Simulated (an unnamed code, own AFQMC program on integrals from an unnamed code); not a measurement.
# CH2N (quartet): AFQMC on the coupled-cluster ladder at scale of all distances = 1.486, cc-pVDZ

Aim: compute CH2N (quartet) with auxiliary-field quantum Monte Carlo on the same integrals as coupled cluster, and set the energies side by side.

Method: cc-pVDZ, frozen cores; program: unnamed code, Gaussian basis, and an in-house AFQMC program on its integrals; all values are calculated.

To be run: PBE (unrestricted); r2SCAN (unrestricted); PBE0 (unrestricted); B3LYP (unrestricted); wB97M-V (unrestricted); B2PLYP (unrestricted); CCSD(T) on UHF; CCSDT(Q) on UHF; Phaseless AFQMC, CISD trial on UHF; Phaseless AFQMC, single-determinant trial on UHF; CCSD(T) on ROHF; CCSDT(Q) on ROHF; Phaseless AFQMC, CISD trial on ROHF; Phaseless AFQMC, single-determinant trial on ROHF.

1 further run of the same task is left out (it didn't finish). Runs told in other sessions of the task aren't counted.

### 1 The system

The geometry derives from a PBE0/def2-TZVP stationary point (not a proven minimum). All distances are scaled together.

4 atoms, charge 0, spin multiplicity 4.

Atoms are counted from 1 here; the program's logs count them from 0.

No contacts short enough for the rule that draws bonds.

### 2 PBE (unrestricted)

in.yaml reads:

```yaml
crystal:
  periodic: [false, false, false]
  atoms:
    - {symbol: N, position_ang: [-0.046810, 0.000001, 1.152441]}
    - {symbol: C, position_ang: [0.105230, -0.000001, -1.045528]}
    - {symbol: H, position_ang: [-0.301719, -1.382256, -1.778071]}
    - {symbol: H, position_ang: [-0.301720, 1.382252, -1.778074]}
basis:
  gaussian: {orbitals: cc-pVDZ}
magnetization: {spin_polarized: true, initial_magnetization: 3}
hamiltonian: {xc: {name: PBE}}
output: {orbitals: {seedname: orbitals}}
```

Launch:

```bash
dft run in.yaml --threads 1 --pin off --events-out ev --progress --plain --max-ram 1382MiB
```

What it wrote:

```text
Functional definition: PBE
  name "PBE"
  cite "Perdew, Burke & Ernzerhof, Phys. Rev. Lett. 77, 3865 (1996) doi:10.1103/PhysRevLett.77.3865"
  parent pbe
  parameter kappa = 0.804
  parameter beta = 0.06672455060314922
  exchange = pbe_x(kappa = kappa, mu = beta*pi^2/3)
  correlation = pbe_c(beta = beta)
494 factors; their error is unknown
mean field evaluation 1: about -2543.8986 eV, gradient 1.1e1 eV
mean field evaluation 2: about -2541.5341 eV, gradient 2.0e1 eV
mean field evaluation 4: about -2544.7334 eV, gradient 3.3e0 eV
mean field evaluation 8: about -2544.8072 eV, gradient 1.6e-1 eV
mean field evaluation 16: about -2544.7852 eV, gradient 5.6e-4 eV
mean field evaluation 32: about -2543.2554 eV, gradient 2.7e0 eV
mean field -2544.78517738 eV, -93.5191303513 hartree, gradient 1.7e-5 eV, S^2 3.819214; 1 other end points of the search recorded, 0 dependent functions left out
reference -2544.78519644 eV, -93.5191310517 hartree; 9, 6 occupied and 29, 32 virtual orbitals, 494 factors
Total energy: -2544.78519644 eV, -93.5191310517 hartree
```

Wall time 1.2 s (1 thread of Intel Xeon Platinum 8259CL at 2.50GHz (Skylake/Cascade Lake), shared host).

From the report: ⟨S²⟩ of the determinant 3.819 (pure quartet: 3.75).

### 3 r2SCAN (unrestricted)

Edit in.yaml of step 2 so:

```diff
@@ -10,3 +10,2 @@
 magnetization: {spin_polarized: true, initial_magnetization: 3}
-hamiltonian: {xc: {name: PBE}}
-output: {orbitals: {seedname: orbitals}}
+hamiltonian: {xc: {name: r2SCAN}}
```

Same command.

What it wrote:

```text
Functional definition: r2SCAN
  name "r2SCAN"
  cite "Furness, Kaplan, Ning, Perdew & Sun, J. Phys. Chem. Lett. 11, 8208 (2020) doi:10.1021/acs.jpclett.0c02405"
  cite "Furness, Kaplan, Ning, Perdew & Sun, J. Phys. Chem. Lett. 11, 9248 (2020) doi:10.1021/acs.jpclett.0c03077"
  parent r2scan
  parameter k0 = 0.174
  parameter k1 = 0.065
  parameter a1 = 4.9479
  exchange = r2scan_x(k0 = k0, k1 = k1, a1 = a1)
  correlation = r2scan_c
494 factors; their error is unknown
mean field evaluation 1: about -2545.8061 eV, gradient 9.4e0 eV
mean field evaluation 2: about -2545.0311 eV, gradient 1.4e1 eV
mean field evaluation 4: about -2546.4537 eV, gradient 4.5e0 eV
mean field evaluation 8: about -2546.6164 eV, gradient 2.1e-1 eV
mean field evaluation 16: about -2546.5947 eV, gradient 8.6e-4 eV
mean field -2546.59470867 eV, -93.5856293997 hartree, gradient 9.0e-6 eV, S^2 3.966116; 2 other end points of the search recorded, 0 dependent functions left out
reference -2546.59471559 eV, -93.5856296542 hartree; 9, 6 occupied and 29, 32 virtual orbitals, 494 factors
Total energy: -2546.59471559 eV, -93.5856296542 hartree
```

It took 2.2 s on 1 thread of Intel Xeon Platinum 8259CL at 2.50GHz (Skylake/Cascade Lake), shared host.

From the report: ⟨S²⟩ of the determinant 3.966 (pure quartet: 3.75).

### 4 PBE0 (unrestricted)

Edit in.yaml of step 3 so:

```diff
@@ -10,2 +10,3 @@
 magnetization: {spin_polarized: true, initial_magnetization: 3}
-hamiltonian: {xc: {name: r2SCAN}}
+hamiltonian: {xc: {name: PBE0}}
+output: {orbitals: {seedname: orbitals}}
```

Launched as before.

What it wrote:

```text
Functional definition: PBE0
  name "PBE0"
  cite "Adamo & Barone, J. Chem. Phys. 110, 6158 (1999) doi:10.1063/1.478522"
  cite "Perdew, Burke & Ernzerhof, Phys. Rev. Lett. 77, 3865 (1996) doi:10.1103/PhysRevLett.77.3865"
  parent pbe
  parameter a = 0.25
  parameter kappa = 0.804
  parameter beta = 0.06672455060314922
  exchange = (1 - a)*pbe_x(kappa = kappa, mu = beta*pi^2/3) + a*exact_x
  correlation = pbe_c(beta = beta)
363 factors; integrals over basis functions are off by at most 7.4e-4 eV
mean field evaluation 1: about -2543.9521 eV, gradient 7.7e0 eV
mean field evaluation 2: about -2543.9289 eV, gradient 9.2e0 eV
mean field evaluation 4: about -2544.5452 eV, gradient 2.4e0 eV
mean field evaluation 8: about -2544.6384 eV, gradient 1.4e-1 eV
mean field evaluation 16: about -2544.6399 eV, gradient 8.5e-4 eV
mean field -2544.63991040 eV, -93.5137918881 hartree, gradient 6.1e-5 eV, S^2 3.991689; 2 other end points of the search recorded, 0 dependent functions left out
reference -2544.63992471 eV, -93.5137924142 hartree; 9, 6 occupied and 29, 32 virtual orbitals, 363 factors
Total energy: -2544.63992471 eV, -93.5137924142 hartree
```

Run time: 1.1 s. Hardware: 1 thread of Intel Xeon Platinum 8259CL at 2.50GHz (Skylake/Cascade Lake), shared host.

From the report: ⟨S²⟩ of the determinant 3.992 (pure quartet: 3.75).

### 5 B3LYP (unrestricted)

Edit in.yaml of step 4 so:

```diff
@@ -10,3 +10,2 @@
 magnetization: {spin_polarized: true, initial_magnetization: 3}
-hamiltonian: {xc: {name: PBE0}}
-output: {orbitals: {seedname: orbitals}}
+hamiltonian: {xc: {name: B3LYP}}
```

Launched as before.

What it wrote, cut to the lines that bear on the results:

```text
Functional definition: B3LYP
  name "B3LYP"
  cite "Stephens, Devlin, Chabalowski & Frisch, J. Phys. Chem. 98, 11623 (1994) doi:10.1021/j100096a001"
  cite "Becke, Phys. Rev. A 38, 3098 (1988) doi:10.1103/PhysRevA.38.3098"
  cite "Lee, Yang & Parr, Phys. Rev. B 37, 785 (1988) doi:10.1103/PhysRevB.37.785"
  cite "Vosko, Wilk & Nusair, Can. J. Phys. 58, 1200 (1980) doi:10.1139/p80-159"
[...]
363 factors; integrals over basis functions are off by at most 7.4e-4 eV
[...]
mean field -2547.95504026 eV, -93.6356206635 hartree, gradient 1.1e-5 eV, S^2 3.934598; 2 other end points of the search recorded, 0 dependent functions left out
reference -2547.95519663 eV, -93.6356264102 hartree; 9, 6 occupied and 29, 32 virtual orbitals, 363 factors
Total energy: -2547.95519663 eV, -93.6356264102 hartree
```

It took 1.7 s on 1 thread of Intel Xeon Platinum 8259CL at 2.50GHz (Skylake/Cascade Lake), shared host.

From the report: ⟨S²⟩ of the determinant 3.935 (pure quartet: 3.75).

### 6 wB97M-V (unrestricted)

Edit in.yaml of step 5 so:

```diff
@@ -10,2 +10,3 @@
 magnetization: {spin_polarized: true, initial_magnetization: 3}
-hamiltonian: {xc: {name: B3LYP}}
+hamiltonian: {xc: {name: wB97M-V}}
+output: {orbitals: {seedname: orbitals}}
```

The command is unchanged.

What it wrote, cut to the lines that bear on the results:

```text
Functional definition: wB97M-V
  name "wB97M-V"
  cite "Mardirossian & Head-Gordon, J. Chem. Phys. 144, 214110 (2016) doi:10.1063/1.4952647"
  cite "Becke, J. Chem. Phys. 107, 8554 (1997) doi:10.1063/1.475007"
  cite "Vydrov & Van Voorhis, J. Chem. Phys. 133, 244103 (2010) doi:10.1063/1.3521275"
  # Of w^i u^j: cxij and so on, Table III.
[...]
  gx(w, u) = 1 - cx + cx01*u + cx10*w
  gss(w, u) = css00 + css04*u^4 + css10*w + css20*w^2 + css43*w^4*u^3
  gos(w, u) = cos00 + cos10*w + (cos20 + cos21*u)*w^2 + (cos60 + cos61*u)*w^6
[...]
      + integral(e_c_pw_mod_opposite_spin*gos(b97_w_opposite, b97_u_opposite)) + vv10(b, c)
363 factors; integrals over basis functions are off by at most 7.4e-4 eV
109 factors; integrals over basis functions are off by at most 1.8e-5 eV
[...]
mean field -2546.36057640 eV, -93.5770251975 hartree, gradient 5.5e-5 eV, S^2 3.992826; 2 other end points of the search recorded, 0 dependent functions left out
reference -2546.36060306 eV, -93.5770261774 hartree; 9, 6 occupied and 29, 32 virtual orbitals, 363 factors
Total energy: -2546.36060306 eV, -93.5770261774 hartree
```

Run time: 5.5 s. Hardware: 1 thread of Intel Xeon Platinum 8259CL at 2.50GHz (Skylake/Cascade Lake), shared host.

From the report: ⟨S²⟩ of the determinant 3.993 (pure quartet: 3.75).

### 7 B2PLYP (unrestricted)

Edit in.yaml of step 6 so:

```diff
@@ -10,3 +10,3 @@
 magnetization: {spin_polarized: true, initial_magnetization: 3}
-hamiltonian: {xc: {name: wB97M-V}}
-output: {orbitals: {seedname: orbitals}}
+hamiltonian: {xc: {name: B2PLYP}}
+correlation: {electrons: outside_noble_gas}
```

The command is unchanged.

What it wrote, cut to the lines that bear on the results:

```text
Functional definition: B2PLYP
  name "B2PLYP"
  cite "Grimme, J. Chem. Phys. 124, 034108 (2006) doi:10.1063/1.2148954"
  cite "Becke, Phys. Rev. A 38, 3098 (1988) doi:10.1103/PhysRevA.38.3098"
  cite "Lee, Yang & Parr, Phys. Rev. B 37, 785 (1988) doi:10.1103/PhysRevB.37.785"
[...]
363 factors; integrals over basis functions are off by at most 7.4e-4 eV
[...]
mean field -2543.12104508 eV, -93.4579746175 hartree, gradient 4.3e-6 eV, S^2 4.190732; 5 other end points of the search recorded, 0 dependent functions left out
2 core orbitals not correlated: weight in the atoms' cores, before any rotation towards them, 1.000 or more for the frozen orbitals, at most 0.000 for the correlated occupied ones
reference -2543.12114592 eV, -93.4579783230 hartree; 7, 4 occupied and 29, 32 virtual orbitals, 363 factors
second order -7.10595532 eV of doubles, -0.00000000 eV of singles
Total energy: -2545.03975385 eV, -93.5284858641 hartree
```

It took 4.8 s on 1 thread of Intel Xeon Platinum 8259CL at 2.50GHz (Skylake/Cascade Lake), shared host.

From the report: ⟨S²⟩ of the determinant 4.191 (pure quartet: 3.75).

### 8 CCSD(T) on UHF

Edit in.yaml of step 7 so:

```diff
@@ -10,3 +10,2 @@
 magnetization: {spin_polarized: true, initial_magnetization: 3}
-hamiltonian: {xc: {name: B2PLYP}}
-correlation: {electrons: outside_noble_gas}
+correlation: {method: ccsd_t, electrons: outside_noble_gas, hamiltonian_folder: ham}
```

Launched as before.

What it wrote, cut to the lines that bear on the results:

```text
Functional definition: HF
  name "HF"
  cite "Fock, Z. Phys. 61, 126 (1930) doi:10.1007/BF01340294"
  parent pbe
[...]
363 factors; integrals over basis functions are off by at most 7.4e-4 eV
[...]
mean field -2534.41902405 eV, -93.1381812430 hartree, gradient 3.1e-6 eV, S^2 4.629598; 12 other end points of the search recorded, 0 dependent functions left out
determinant -2534.41902405 eV, -93.1381812430 hartree, with singles and doubles -2541.07847278 eV, -93.3829114700 hartree
determinant -2533.64827319 eV, -93.1098566713 hartree, with singles and doubles -2540.05835490 eV, -93.3454228292 hartree
determinant -2533.60906524 eV, -93.1084158058 hartree, with singles and doubles -2539.74787672 eV, -93.3340129667 hartree
determinant -2533.43472748 eV, -93.1020090110 hartree, with singles and doubles -2540.03926606 eV, -93.3447213274 hartree
[...]
determinant -2531.92312125 eV, -93.0464585069 hartree, with singles and doubles -2538.48996635 eV, -93.2877856130 hartree
determinant -2530.95291121 eV, -93.0108039456 hartree, with singles and doubles -2537.96849317 eV, -93.2686218273 hartree
determinant -2534.41902405 eV, -93.1381812430 hartree, with singles and doubles -2541.13773548 eV, -93.3850893338 hartree
determinant -2533.27505934 eV, -93.0961413154 hartree, with singles and doubles -2540.73521278 eV, -93.3702968974 hartree
2 core orbitals not correlated: weight in the atoms' cores, before any rotation towards them, 1.000 or more for the frozen orbitals, at most 0.000 for the correlated occupied ones
reference -2534.41902405 eV, -93.1381812430 hartree; 7, 4 occupied and 29, 32 virtual orbitals, 363 factors
second order -4.84740976 eV of doubles, -0.00000000 eV of singles
cycle   1  -6.71870620 eV  change    5.2e-6 eV  update   5.4e-6
[...]
cycle   3  -6.71869617 eV  change    4.6e-6 eV  update   3.3e-6
perturbative correction -0.27607587 eV, -0.0101456009 hartree
Total energy: -2541.41379608 eV, -93.3952343740 hartree
```

Run time: 14 s. Hardware: 1 thread of Intel Xeon Platinum 8259CL at 2.50GHz (Skylake/Cascade Lake), shared host.

From the report: ⟨S²⟩ of the determinant 4.630 (pure quartet: 3.75); correlation -6.9948 eV; T1 0.078; largest double amplitude 0.11. The determinant of CCSD(T) (⟨S²⟩ 4.63) is far from a pure spin state, so its energy mixes those of several spin states; high orders of coupled cluster remove much of that, low ones don't.

This run also writes the integrals to the folder ham.

### 9 CCSDT(Q) on UHF

Edit in.yaml of step 8 so:

```diff
@@ -10,2 +10,2 @@
 magnetization: {spin_polarized: true, initial_magnetization: 3}
-correlation: {method: ccsd_t, electrons: outside_noble_gas, hamiltonian_folder: ham}
+correlation: {method: ccsdt_q, electrons: outside_noble_gas}
```

The command is unchanged.

What it wrote, cut to the lines that bear on the results:

```text
Functional definition: HF
  name "HF"
  cite "Fock, Z. Phys. 61, 126 (1930) doi:10.1007/BF01340294"
  parent pbe
[...]
683 factors; integrals over basis functions are off by at most 2.1e-7 eV
[...]
mean field -2534.41905245 eV, -93.1381822866 hartree, gradient 3.1e-6 eV, S^2 4.629603; 13 other end points of the search recorded, 0 dependent functions left out
determinant -2534.41905245 eV, -93.1381822866 hartree, with singles and doubles -2541.07850327 eV, -93.3829125904 hartree
determinant -2533.64831147 eV, -93.1098580781 hartree, with singles and doubles -2540.05839815 eV, -93.3454244184 hartree
determinant -2533.60910342 eV, -93.1084172087 hartree, with singles and doubles -2539.74792156 eV, -93.3340146142 hartree
determinant -2533.43476628 eV, -93.1020104372 hartree, with singles and doubles -2540.03930946 eV, -93.3447229222 hartree
[...]
determinant -2531.92317207 eV, -93.0464603745 hartree, with singles and doubles -2538.49001711 eV, -93.2877874786 hartree
determinant -2530.95294715 eV, -93.0108052662 hartree, with singles and doubles -2537.96853204 eV, -93.2686232556 hartree
determinant -2534.41905245 eV, -93.1381822866 hartree, with singles and doubles -2541.13776534 eV, -93.3850904313 hartree
determinant -2533.27509400 eV, -93.0961425891 hartree, with singles and doubles -2540.73524034 eV, -93.3702979103 hartree
2 core orbitals not correlated: weight in the atoms' cores, before any rotation towards them, 1.000 or more for the frozen orbitals, at most 0.000 for the correlated occupied ones
reference -2534.41905245 eV, -93.1381822866 hartree; 7, 4 occupied and 29, 32 virtual orbitals, 683 factors
second order -4.84741869 eV of doubles, -0.00000000 eV of singles
cycle   1  -5.71348130 eV  change   -8.7e-1 eV  update   1.0e-1
[...]
cycle  50  -7.17479056 eV  change   -2.3e-7 eV  update   1.2e-7
perturbative correction -0.03886180 eV, -0.0014281448 hartree
Total energy: -2541.63270481 eV, -93.4032791211 hartree
```

It took 73 s on 1 thread of Intel Xeon Platinum 8259CL at 2.50GHz (Skylake/Cascade Lake), shared host; peak memory 0.35 GiB.

From the report: ⟨S²⟩ of the determinant 4.630 (pure quartet: 3.75); correlation -7.2137 eV; T1 0.095; largest double amplitude 0.21. The determinant of CCSDT(Q) (⟨S²⟩ 4.63) is far from a pure spin state, so its energy mixes those of several spin states; high orders of coupled cluster remove much of that, low ones don't.

### 10 Phaseless AFQMC, CISD trial on UHF

It reads the integrals that the CCSD(T) run on this determinant wrote.

Launch:

```bash
afqmc ham --method phaseless --trial cisd --walkers 60 --populations 1 --least-time 40 --time-step 0.005 --steps-per-block 50 --equilibration-blocks 40 --max-blocks 300 --target-error 0.0008 --factor-cut 1e-05 --start spin_pure --seed 9553 --release-times 0.24,0.51,0.99,1.62,2.4 --release-step 0.03 --release-every 4 --taylor-order 6
```

What it wrote:

```text
orbitals 36  electrons 7 4  factors 250 of 363
reference energy -93.13818124 Eh
CCSD correlation -0.24690730 Eh in 24 cycles, weight of the determinant in the CISD state 0.7300
energy of the start -93.341857 Eh
 block  time / (1/Eh)  mean weight  energy / Eh
     1     0.250  1.0002  -93.359492
     2     0.500  1.0000  -93.375345
     3     0.750  1.0010  -93.381480
     4     1.000  0.9998  -93.386666
     5     1.250  0.9992  -93.385806
     6     1.500  1.0007  -93.395781
     7     1.750  1.0012  -93.407866
     8     2.000  0.9988  -93.396472
     9     2.250  1.0007  -93.395898
    10     2.500  0.9995  -93.390627
    17     4.250  0.9994  -93.388845
    25     6.250  1.0009  -93.391058
    33     8.250  1.0007  -93.411536
    41    10.250  1.0004  -93.416673
    49    12.250  0.9996  -93.397838
    57    14.250  1.0014  -93.389183
    65    16.250  0.9994  -93.402345
    73    18.250  0.9982  -93.402804
    81    20.250  1.0020  -93.383153
    89    22.250  0.9997  -93.391942
    97    24.250  0.9981  -93.396939
   105    26.250  1.0008  -93.424690
   113    28.250  0.9983  -93.403037
   121    30.250  1.0007  -93.406238
   129    32.250  0.9980  -93.401879
   137    34.250  0.9978  -93.390441
   145    36.250  1.0019  -93.401923
   153    38.250  1.0020  -93.423508
   161    40.250  1.0023  -93.397089
   169    42.250  0.9974  -93.406591
   177    44.250  1.0023  -93.403033
   185    46.250  0.9966  -93.400607
   193    48.250  0.9977  -93.392494
   201    50.250  1.0037  -93.389299
   209    52.250  0.9987  -93.400368
   217    54.250  0.9992  -93.409054
   225    56.250  1.0001  -93.386556
   233    58.250  1.0012  -93.388494
   241    60.250  1.0009  -93.410798
   249    62.250  1.0001  -93.397802
   257    64.250  0.9987  -93.385732
   265    66.250  0.9985  -93.398072
   273    68.250  1.0003  -93.410842
   281    70.250  1.0028  -93.394400
   289    72.250  1.0000  -93.395769
   297    74.250  0.9987  -93.400898
   305    76.250  1.0018  -93.394018
   313    78.250  1.0021  -93.388130
   321    80.250  0.9994  -93.404224
   329    82.250  0.9988  -93.401307
   337    84.250  0.9994  -93.394099
blocks merged  error / Eh  count
     1  0.000478  300
     2  0.000589  150
     4  0.000721  75
     8  0.000825  37
    16  0.000876  18
    32  0.000956  9
released: time / (1/Eh)  energy / Eh  error  mean overlap
  0.24  -93.400309  0.000834  0.9889
  0.51  -93.400402  0.000901  0.9935
  0.99  -93.400272  0.001161  1.0068
  1.62  -93.399986  0.001496  1.0138
  2.40  -93.401801  0.001863  1.0161
energy -93.398437 +/- 0.000876 Eh
```

Energy -2541.5009 ± 0.0238 eV. Caveats: constraint bias not in the error.

### 11 Phaseless AFQMC, single-determinant trial on UHF

It reads the integrals that the CCSD(T) run on this determinant wrote.

Launch:

```bash
afqmc ham --method phaseless --trial hf --walkers 120 --populations 1 --least-time 40 --time-step 0.005 --steps-per-block 20 --equilibration-blocks 160 --max-blocks 600 --target-error 0.0024000000000000002 --factor-cut 1e-05 --start spin_pure --seed 574 --taylor-order 6
```

What it wrote:

```text
orbitals 36  electrons 7 4  factors 250 of 363
reference energy -93.13818124 Eh
CCSD correlation -0.24690730 Eh in 24 cycles, weight of the determinant in the CISD state 0.7300
energy of the start -93.152134 Eh
 block  time / (1/Eh)  mean weight  energy / Eh
     1     0.100  1.0008  -93.205193
     2     0.200  1.0021  -93.236383
     3     0.300  1.0014  -93.270501
     4     0.400  1.0013  -93.283008
     5     0.500  1.0011  -93.311305
     6     0.600  1.0010  -93.324456
     7     0.700  0.9973  -93.338895
     8     0.800  1.0014  -93.351201
     9     0.900  1.0015  -93.363633
    10     1.000  0.9997  -93.376830
    15     1.500  0.9989  -93.378828
    29     2.900  1.0005  -93.380258
    43     4.300  1.0019  -93.434165
    57     5.700  0.9999  -93.421620
    71     7.100  0.9993  -93.377723
    85     8.500  0.9998  -93.382321
    99     9.900  0.9964  -93.383663
   113    11.300  1.0008  -93.371421
   127    12.700  1.0019  -93.401236
   141    14.100  0.9990  -93.419593
   155    15.500  0.9977  -93.373668
   169    16.900  1.0016  -93.422760
   183    18.300  1.0011  -93.405688
   197    19.700  0.9988  -93.388369
   211    21.100  1.0009  -93.376484
   225    22.500  0.9992  -93.438259
   239    23.900  0.9996  -93.378524
   253    25.300  1.0007  -93.389908
   267    26.700  0.9986  -93.390490
   281    28.100  0.9986  -93.415266
   295    29.500  1.0001  -93.376225
   309    30.900  1.0007  -93.391565
   323    32.300  1.0000  -93.428919
   337    33.700  1.0009  -93.404480
   351    35.100  1.0005  -93.427891
   365    36.500  1.0019  -93.412647
   379    37.900  1.0011  -93.380820
   393    39.300  0.9988  -93.410461
   407    40.700  0.9997  -93.413088
   421    42.100  0.9995  -93.395309
   435    43.500  0.9980  -93.366597
   449    44.900  1.0006  -93.388982
   463    46.300  1.0018  -93.416779
   477    47.700  0.9997  -93.383617
   491    49.100  0.9994  -93.402454
   505    50.500  0.9998  -93.368615
   519    51.900  1.0005  -93.403333
   533    53.300  0.9986  -93.391451
   547    54.700  0.9970  -93.401533
blocks merged  error / Eh  count
     1  0.000951  400
     2  0.001254  200
     4  0.001652  100
     8  0.002046  50
    16  0.002021  25
    32  0.001795  12
energy -93.398141 +/- 0.002046 Eh
```

Energy -2541.4929 ± 0.0557 eV. Caveats: constraint bias not in the error.

(Part 1 of 2 ends here.)
